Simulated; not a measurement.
# CuCl2 (doublet): single points with varied inputs

How do the results and run time of CuCl2 (doublet) respond when the settings are drawn wide?

Computed with an electronic-structure code, Gaussian basis. Level: the settings change from run to run.

## Step 1: The molecule

The geometry comes from an earlier relaxation with r2SCAN-D4 in a triple-zeta def2 set; it is a stationary point.

3 atoms, charge 0, spin multiplicity 2.

Atoms are counted from 1 here; the program's logs count them from 0.

Bond lengths: Cu1–Cl2 2.058 Å, Cu1–Cl3 2.058 Å. Angles: Cl2–Cu1–Cl3 180.0°.

## Step 2: CCSD/STO-3G

This run has restricted open-shell orbitals, a grid of angular degree 11, correlated electrons set to outside_noble_gas.

Contents of in.yaml:

```yaml
crystal:
  periodic: [false, false, false]
  atoms:
    - {symbol: Cu, position_ang: [-0.000025, -0.000011, -0.000007]}
    - {symbol: Cl, position_ang: [-0.015538, -0.019552, 2.058314]}
    - {symbol: Cl, position_ang: [0.015564, 0.019573, -2.058308]}
basis:
  gaussian: {orbitals: STO-3G, final_grid: {core_spheres: 5, valence_spheres: 4, degree: 11}}
magnetization: {spin_polarized: false, initial_magnetization: 1}
hamiltonian: {xc: {name: HF}}
correlation: {method: ccsd, electrons: outside_noble_gas}
scf: {omitted_lower_state_checks: [starts]}
```

Launch:

```
$ dft run in.yaml --threads 4 --pin off --events-out ev --progress --plain --max-ram 3916MiB
```

Standard output:

```text
Functional definition: HF
  name "HF"
  cite "Fock, Z. Phys. 61, 126 (1930) doi:10.1007/BF01340294"
  parent pbe
  exchange = exact_x
  correlation = 0
these checks for a lower state are left out or cut short: starts
343 factors; integrals over basis functions are off by at most 5.6e-4 eV
mean field evaluation 1: about -68622.8204 eV, gradient 1.2e2 eV
mean field evaluation 2: about -68622.9925 eV, gradient 1.2e2 eV
mean field evaluation 4: about -68786.3136 eV, gradient 6.1e1 eV
mean field evaluation 8: about -68829.5333 eV, gradient 2.7e1 eV
mean field evaluation 16: about -68834.0314 eV, gradient 1.8e-1 eV
mean field evaluation 32: about -68820.8188 eV, gradient 8.7e0 eV
mean field evaluation 64: about -68834.0320 eV, gradient 1.7e-1 eV
mean field evaluation 96: about -68835.3096 eV, gradient 2.1e-1 eV
mean field evaluation 128: about -68825.9896 eV, gradient 2.2e0 eV
mean field evaluation 160: about -68826.3964 eV, gradient 2.6e0 eV
mean field evaluation 192: about -68822.9623 eV, gradient 1.3e1 eV
mean field evaluation 224: about -68824.1593 eV, gradient 6.2e0 eV
mean field evaluation 256: about -68819.3251 eV, gradient 9.8e0 eV
a density is far from that of the atoms, so the factors are made again for it
358 factors; integrals over basis functions are off by at most 2.1e-5 eV
mean field evaluation 288: about -68833.9499 eV, gradient 2.7e0 eV
mean field evaluation 320: about -68831.7223 eV, gradient 5.7e-2 eV
mean field evaluation 352: about -68835.2310 eV, gradient 3.1e-2 eV
mean field evaluation 384: about -68820.8978 eV, gradient 1.0e1 eV
mean field evaluation 416: about -68824.9168 eV, gradient 6.7e0 eV
mean field evaluation 448: about -68825.5137 eV, gradient 4.4e0 eV
mean field evaluation 480: about -68822.2297 eV, gradient 7.1e0 eV
mean field -68835.23109890 eV, -2529.6480846893 hartree, gradient 2.4e-6 eV, S^2 0.750000; 2 other end points of the search recorded, 0 dependent functions left out
mean field evaluation 512: about -68835.2622 eV, gradient 1.0e-1 eV
mean field evaluation 544: about -68832.3399 eV, gradient 1.6e1 eV
mean field evaluation 576: about -68835.1867 eV, gradient 1.3e-5 eV
mean field evaluation 608: about -68837.0480 eV, gradient 1.2e0 eV
determinant -68835.23109890 eV, -2529.6480846893 hartree, with singles and doubles -68838.95175898 eV, -2529.7848164251 hartree
determinant -68833.94138178 eV, -2529.6006884591 hartree, with singles and doubles -68837.99222515 eV, -2529.7495542073 hartree
determinant -68835.23109890 eV, -2529.6480846893 hartree, with singles and doubles -68838.98201287 eV, -2529.7859282352 hartree
determinant -68835.15171651 eV, -2529.6451674402 hartree, with singles and doubles -68838.96623925 eV, -2529.7853485651 hartree
determinant -68835.15171651 eV, -2529.6451674402 hartree, with singles and doubles -68838.99019952 eV, -2529.7862290888 hartree
unrestricted determinant -68837.27910713 eV, -2529.7233476033 hartree, S^2 1.5270
19 core orbitals not correlated: weight in the atoms' cores, before any rotation towards them, 0.994 or more for the frozen orbitals, at most 0.004 for the correlated occupied ones
reference -68835.23109890 eV, -2529.6480846893 hartree; 13, 12 occupied and 4, 5 virtual orbitals, 358 factors
second order -2.29246575 eV of doubles, -0.02301455 eV of singles
cycle   1  -2.79545506 eV  change   -6.7e-1 eV  update   1.3e-1
cycle   2  -3.43074875 eV  change   -6.4e-1 eV  update   6.6e-2
cycle   3  -3.59169129 eV  change   -1.6e-1 eV  update   3.2e-2
cycle   4  -3.65651449 eV  change   -6.5e-2 eV  update   2.2e-2
cycle   5  -3.72065808 eV  change   -6.4e-2 eV  update   1.1e-2
cycle   6  -3.71663674 eV  change    4.0e-3 eV  update   6.6e-3
cycle   7  -3.71477468 eV  change    1.9e-3 eV  update   5.1e-3
cycle   8  -3.75047559 eV  change   -3.6e-2 eV  update   4.5e-3
cycle   9  -3.74218973 eV  change    8.3e-3 eV  update   3.6e-3
cycle  10  -3.75239900 eV  change   -1.0e-2 eV  update   1.3e-3
cycle  11  -3.75064788 eV  change    1.8e-3 eV  update   5.9e-4
cycle  12  -3.75098814 eV  change   -3.4e-4 eV  update   2.4e-4
cycle  13  -3.75080629 eV  change    1.8e-4 eV  update   1.2e-4
cycle  14  -3.75088710 eV  change   -8.1e-5 eV  update   7.9e-5
cycle  15  -3.75091826 eV  change   -3.1e-5 eV  update   5.5e-5
cycle  16  -3.75091358 eV  change    4.7e-6 eV  update   3.1e-5
cycle  17  -3.75094136 eV  change   -2.8e-5 eV  update   1.6e-5
WARN: the results are in doubt because among natural orbitals full CI differs from the method by -0.104 eV
Total energy: -68838.98204026 eV, -2529.7859292416 hartree
In doubt: among natural orbitals full CI differs from the method by -0.104 eV
Checks for a lower state left out: starts
```

Run time: 3.1 s. Hardware: 4 threads of Arm Neoverse V1, shared host.

T1 0.030. The log holds a warning on this run.

## Step 3: wB97X/def2-SVPD

This run has multiplicity 4, atoms shaken by 0.03 Å, a grid of angular degree 11.

Contents of in.yaml:

```yaml
crystal:
  periodic: [false, false, false]
  atoms:
    - {symbol: Cu, position_ang: [-0.026425, -0.014377, -0.005506]}
    - {symbol: Cl, position_ang: [-0.059089, -0.043023, 2.052392]}
    - {symbol: Cl, position_ang: [0.066707, 0.001762, -2.051431]}
basis:
  gaussian: {orbitals: def2-SVPD, final_grid: {core_spheres: 5, valence_spheres: 4, degree: 11}}
magnetization: {spin_polarized: true, initial_magnetization: 3}
hamiltonian: {xc: {name: wB97X}}
```

The command is unchanged.

Standard output:

```text
Functional definition: wB97X
  name "wB97X"
  cite "Chai & Head-Gordon, J. Chem. Phys. 128, 084106 (2008) doi:10.1063/1.2834918"
  cite "Becke, J. Chem. Phys. 107, 8554 (1997) doi:10.1063/1.475007"
  parameter omega = 0.3/bohr
  parameter cx = 0.157706
  parameter cx1 = 0.726479
  parameter cx2 = 1.04760
  parameter cx3 = -5.70635
  parameter cx4 = 13.2794
  parameter css1 = -4.33879
  parameter css2 = 18.2308
  parameter css3 = -31.7430
  parameter css4 = 17.2901
  parameter cos1 = 2.37031
  parameter cos2 = -11.3995
  parameter cos3 = 6.58405
  parameter cos4 = -3.78132
  # The coefficients of nought are those of the uniform gas.
  exchange = spin_sum(e_x_unif_sr(omega)*poly(b97_u_x, 1 - cx, cx1, cx2, cx3, cx4)) + cx*exact_x_sr(omega)
      + exact_x_lr(omega)
  correlation = spin_sum(e_c_pw_same_spin*poly(b97_u_same, 1, css1, css2, css3, css4))
      + integral(e_c_pw_opposite_spin*poly(b97_u_opposite, 1, cos1, cos2, cos3, cos4))
853 factors; integrals over basis functions are off by at most 8.1e-4 eV
226 factors; integrals over basis functions are off by at most 3.0e-5 eV
mean field evaluation 1: about -69666.6220 eV, gradient 1.4e1 eV
mean field evaluation 2: about -69661.8535 eV, gradient 4.7e1 eV
mean field evaluation 4: about -69667.7012 eV, gradient 1.6e0 eV
mean field evaluation 8: about -69667.7651 eV, gradient 2.8e-1 eV
mean field evaluation 16: about -69667.7659 eV, gradient 3.2e-3 eV
mean field evaluation 32: about -69668.0395 eV, gradient 2.5e-4 eV
mean field evaluation 64: about -69668.0391 eV, gradient 8.0e-4 eV
mean field -69668.03948158 eV, -2560.2532282548 hartree, gradient 1.9e-6 eV, S^2 3.765834; 4 other end points of the search recorded, 0 dependent functions left out
reference -69668.03947905 eV, -2560.2532281617 hartree; 33, 30 occupied and 55, 58 virtual orbitals, 853 factors
Total energy: -69668.03947905 eV, -2560.2532281617 hartree
```

It took 17 s on 4 threads of Arm Neoverse V1, shared host.

⟨S²⟩ 3.766.

## Step 4: PBE0-DH/def2-mTZVP

Contents of in.yaml:

```yaml
crystal:
  periodic: [false, false, false]
  atoms:
    - {symbol: Cu, position_ang: [-0.000025, -0.000011, -0.000007]}
    - {symbol: Cl, position_ang: [-0.015538, -0.019552, 2.058314]}
    - {symbol: Cl, position_ang: [0.015564, 0.019573, -2.058308]}
basis:
  gaussian: {orbitals: def2-mTZVP}
magnetization: {spin_polarized: true, initial_magnetization: 1}
hamiltonian: {xc: {name: PBE0-DH}}
output: {forces: true}
```

The command is unchanged.

Standard output:

```text
Functional definition: PBE0-DH
  name "PBE0-DH"
  cite "Brémond & Adamo, J. Chem. Phys. 135, 024106 (2011) doi:10.1063/1.3604569"
  cite "Perdew, Burke & Ernzerhof, Phys. Rev. Lett. 77, 3865 (1996) doi:10.1103/PhysRevLett.77.3865"
  parameter a = 1/2
  parameter c = 1/8
  exchange = (1 - a)*pbe_x + a*exact_x
  correlation = (1 - c)*pbe_c + c*(mp2_os + mp2_ss)
737 factors; integrals over basis functions are off by at most 3.0e-4 eV
mean field evaluation 1: about -69663.0921 eV, gradient 3.5e1 eV
mean field evaluation 2: about -69663.2784 eV, gradient 3.5e1 eV
mean field evaluation 4: about -69665.9335 eV, gradient 8.1e0 eV
mean field evaluation 8: about -69666.4640 eV, gradient 4.1e-1 eV
mean field evaluation 16: about -69666.4649 eV, gradient 2.7e-3 eV
mean field evaluation 32: about -69666.5730 eV, gradient 1.1e-1 eV
mean field evaluation 64: about -69666.5789 eV, gradient 7.4e-2 eV
mean field evaluation 96: about -69666.5781 eV, gradient 9.8e-2 eV
mean field -69666.57893355 eV, -2560.1995541046 hartree, gradient 8.1e-6 eV, S^2 0.754796; 7 other end points of the search recorded, 0 dependent functions left out
15 core orbitals not correlated: weight in the atoms' cores, before any rotation towards them, 1.000 or more for the frozen orbitals, at most 0.000 for the correlated occupied ones
reference -69666.57895849 eV, -2560.1995550212 hartree; 17, 16 occupied and 45, 46 virtual orbitals, 737 factors
second order -24.03231397 eV of doubles, -0.00000000 eV of singles
the calculation of the forces begins
Total energy: -69669.58299773 eV, -2560.3099514273 hartree
Atom 0 at    -0.000025    -0.000011    -0.000007 Å, force     0.000028     0.000014     0.000358 eV/Å
Atom 1 at    -0.015538    -0.019552     2.058314 Å, force    -0.005785    -0.007266     0.763650 eV/Å
Atom 2 at     0.015564     0.019573    -2.058308 Å, force     0.005757     0.007253    -0.764009 eV/Å
Dipole moment:    -0.000032    -0.000018    -0.000021 e Å
```

It took 11 s on 4 threads of Arm Neoverse V1, shared host.

Largest force 0.764 eV/Å, dipole 0.00 D, ⟨S²⟩ 0.755.

## Step 5: rPW86-PBE/def2-SVPD

Options: atoms shaken by 0.08 Å, a grid of angular degree 23.

Contents of in.yaml:

```yaml
crystal:
  periodic: [false, false, false]
  atoms:
    - {symbol: Cu, position_ang: [0.067697, -0.076406, 0.126563]}
    - {symbol: Cl, position_ang: [-0.056948, 0.019735, 1.974042]}
    - {symbol: Cl, position_ang: [-0.008831, -0.155607, -2.081009]}
basis:
  gaussian: {orbitals: def2-SVPD, final_grid: {core_spheres: 8, valence_spheres: 7, degree: 23}}
magnetization: {spin_polarized: true, initial_magnetization: 1}
hamiltonian: {xc: {name: rPW86-PBE}}
scf: {omitted_lower_state_checks: [starts]}
output: {forces: true}
```

Launched as before.

Standard output:

```text
Functional definition: rPW86-PBE
  name "rPW86-PBE"
  cite "Murray, Lee & Langreth, J. Chem. Theory Comput. 5, 2754 (2009) doi:10.1021/ct900365q"
  cite "Perdew, Burke & Ernzerhof, Phys. Rev. Lett. 77, 3865 (1996) doi:10.1103/PhysRevLett.77.3865"
  parent pbe
  exchange = rpw86_x
  correlation = pbe_c
these checks for a lower state are left out or cut short: starts
952 factors; their error is unknown
mean field evaluation 1: about -69714.5405 eV, gradient 1.1e1 eV
mean field evaluation 2: about -69711.6509 eV, gradient 2.3e1 eV
mean field evaluation 4: about -69714.8725 eV, gradient 6.4e0 eV
mean field evaluation 8: about -69715.1850 eV, gradient 2.3e0 eV
mean field evaluation 16: about -69715.1640 eV, gradient 7.8e-2 eV
mean field evaluation 32: about -69715.1640 eV, gradient 3.0e-4 eV
mean field -69715.16400443 eV, -2561.9850225273 hartree, gradient 6.8e-9 eV, S^2 0.751479; 0 other end points of the search recorded, 0 dependent functions left out
the calculation of the forces begins
reference -69715.16410689 eV, -2561.9850262926 hartree; 32, 31 occupied and 56, 57 virtual orbitals, 952 factors
Total energy: -69715.16410689 eV, -2561.9850262926 hartree
Atom 0 at     0.067697    -0.076406     0.126563 Å, force     0.329228    -0.337411    -6.897838 eV/Å
Atom 1 at    -0.056948     0.019735     1.974042 Å, force    -0.381950     0.313306     6.113352 eV/Å
Atom 2 at    -0.008831    -0.155607    -2.081009 Å, force     0.052722     0.024105     0.784486 eV/Å
Dipole moment:     0.042792    -0.000891     0.142168 e Å
Checks for a lower state left out: starts
```

Run time: 3.5 s. Hardware: 4 threads of Arm Neoverse V1, shared host.

Largest force 6.914 eV/Å, dipole 0.71 D, ⟨S²⟩ 0.751.

## Step 6: All runs side by side

```
              level  charge  multiplicity  geometry  functions  energy (eV)   time
        CCSD/STO-3G       0             2   relaxed         36   -68838.982  3.1 s
    wB97X/def2-SVPD       0             4    shaken         88   -69668.039   17 s
 PBE0-DH/def2-mTZVP       0             2   relaxed         77   -69669.583   11 s
rPW86-PBE/def2-SVPD       0             2    shaken         88   -69715.164  3.5 s
```

## Step 7: Summary of results

```
                                         quantity                  value
                                             runs                      4
                                         quickest     CCSD/STO-3G, 3.1 s
                                          slowest  wB97X/def2-SVPD, 17 s
spread of total energies, same state and geometry               830.6 eV
```

What this shows: Run time spans a factor of 6, from CCSD/STO-3G to wB97X/def2-SVPD. The jobs differ in tasks and options as well as level. Total energies at one charge and spin differ by 831 eV between levels, so only differences within one level mean anything. At the r2SCAN-D4/def2-TZVP geometry and in the same state, the sound runs without point charges leave forces up to 0.76 eV/Å (PBE0-DH/def2-mTZVP), against 6.9 eV/Å where the atoms were moved.
